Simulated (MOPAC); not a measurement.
Input for MOPAC: PM3 on CN, 2S+1 = 2, a point of a bond scan (R = 2.673 Å).

```
PM3 1SCF PRECISE CHARGE=0 UHF MS=0.5 THREADS=1
CN

C     -0.00000000 1    -0.00000000 1    -0.62580404 1
N      0.00000000 1     0.00000000 1     2.04727321 1
```

Program output:

```
*******************************************************************************
 **                                                                           **
 **                              MOPAC v23.2.5                                **
 **                                                                           **
 *******************************************************************************
 ** MOPAC's Digital Object Identifier: https://doi.org/10.5281/zenodo.6511958 **
 **                                                                           **
 ** Please cite the open-source release paper for use of this MOPAC version:  **
 ** J. E. Moussa and J. J. P. Stewart (2026)                                  **
 ** MOPAC: An open-source semiempirical molecular orbital program             **
 ** J. Open Source Softw., 11(119), 8025, https://doi.org/10.21105/joss.08025 **
 *******************************************************************************

                              PM3 CALCULATION RESULTS

 *******************************************************************************
 *  PM3        - The PM3 Hamiltonian to be used
 *  UHF        - UNRESTRICTED HARTREE-FOCK CALCULATION
 *
 *
 *
 *                 CHARGE ON SYSTEM = 0
 *
 *
 *
 *  MS=        - IN MECI, MAGNETIC COMPONENT OF SPIN =  0.5
 *  PRECISE    - TIGHTER CRITERIA TO BE USED
 *  1SCF       - DO 1 SCF AND THEN STOP
 *  THREADS=1  - MULTI-THREADING NOT USED
 *  T=         - A TIME OF 172800.0 SECONDS REQUESTED
 *  DUMP=N     - RESTART FILE WRITTEN EVERY 7200.0 SECONDS REQUESTED
 *******************************************************************************
PM3 1SCF PRECISE CHARGE=0 UHF MS=0.5 THREADS=1
 CN

   ATOM   CHEMICAL          X               Y               Z
  NUMBER   SYMBOL      (ANGSTROMS)     (ANGSTROMS)     (ANGSTROMS)

     1       C         -0.00000000  *  -0.00000000  *  -0.62580404  *
     2       N          0.00000000  *   0.00000000  *   2.04727321  *



          CARTESIAN COORDINATES

    NO.       ATOM           X           Y           Z

     1         C         -0.0000     -0.0000     -0.6258
     2         N          0.0000      0.0000      2.0473

  C: (PM3): J. J. P. STEWART, J. COMP. CHEM. 10, 209 (1989).
  N: (PM3): J. J. P. STEWART, J. COMP. CHEM. 10, 209 (1989).

           Empirical Formula: C N  =     2 atoms



      MOLECULAR POINT GROUP   :   C*v


          UHF CALCULATION, NO. OF ALPHA ELECTRONS =    5
                           NO. OF BETA  ELECTRONS =    4

 -------------------------------------------------------------------------------
 PM3 1SCF PRECISE CHARGE=0 UHF MS=0.5 THREADS=1
 CN



     1SCF WAS SPECIFIED, SO BFGS WAS NOT USED
     SCF FIELD WAS ACHIEVED


                              PM3 CALCULATION
                                                       MOPAC v23.2.5 Linux




          FINAL HEAT OF FORMATION =        284.67025 KCAL/MOL =    1191.06034 KJ/MOL


          COSMO AREA              =         77.01 SQUARE ANGSTROMS
          COSMO VOLUME            =         56.88 CUBIC ANGSTROMS

          IONIZATION POTENTIAL    =          9.890218 EV
          ALPHA SOMO LUMO (EV)    =        -13.070 -0.007
          BETA  SOMO LUMO (EV)    =         -9.890 -1.750
          NO. OF ALPHA ELECTRONS  =          5
          NO. OF BETA  ELECTRONS  =          4
          MOLECULAR WEIGHT        =         26.0177         POINT GROUP:  C*v

          MOLECULAR DIMENSIONS (Angstroms)

            Atom       Atom       Distance
            N     2    C     1     2.67308
            N     2    C     1     0.00000
            C     1    N     2     0.00000


          SCF CALCULATIONS        =          1





   ATOM   CHEMICAL          X               Y               Z
  NUMBER   SYMBOL      (ANGSTROMS)     (ANGSTROMS)     (ANGSTROMS)

     1       C         -0.00000000  *  -0.00000000  *  -0.62580404  *
     2       N          0.00000000  *   0.00000000  *   2.04727321  *

                             CARTESIAN COORDINATES

   1    C       -0.000000000    -0.000000000    -0.625804040
   2    N        0.000000000     0.000000000     2.047273210


           Empirical Formula: C N  =     2 atoms



      MOLECULAR POINT GROUP   :   C*v


          ALPHA EIGENVALUES
 -18.80163 -15.63843 -13.18005 -13.17583 -13.06973  -0.00747   1.74594   1.74621


           BETA EIGENVALUES
 -20.23082 -15.31133  -9.91309  -9.89022  -1.75011  -0.48200  -0.48103  -0.47055


              NET ATOMIC CHARGES AND DIPOLE CONTRIBUTIONS

  ATOM NO.   TYPE          CHARGE      No. of ELECS.   s-Pop       p-Pop
    1          C           0.009046        3.9910     1.99871     1.99225
    2          N          -0.009046        5.0090     1.99930     3.00974
 DIPOLE           X         Y         Z       TOTAL
 POINT-CHG.     0.000     0.000    -0.116     0.116
 HYBRID        -0.000    -0.000    -0.010     0.010
 SUM           -0.000    -0.000    -0.126     0.126


          ATOMIC ORBITAL ELECTRON POPULATIONS

     Atom    s        px        py        pz
    1  C   1.99871   0.99986   0.00010   0.99228
    2  N   1.99930   1.00014   0.99995   1.00966


                    (SZ)    =    0.500000
                    (S**2)  =    2.729091


          ATOMIC ORBITAL SPIN POPULATIONS

    Atom   Total    s     px     py     pz
         Atomic
    1  C -1.9859  0.001 -1.000  0.000 -0.987
    2  N  2.9859 -0.001  1.000  1.000  0.987

 **********************
 *                    *
 * JOB ENDED NORMALLY *
 *                    *
 **********************




 == MOPAC DONE ==
```

The run finished. Its determinant has ⟨S²⟩ = 2.73, a mixture of spin states.

Cost: around 0.010 core-seconds (rough).
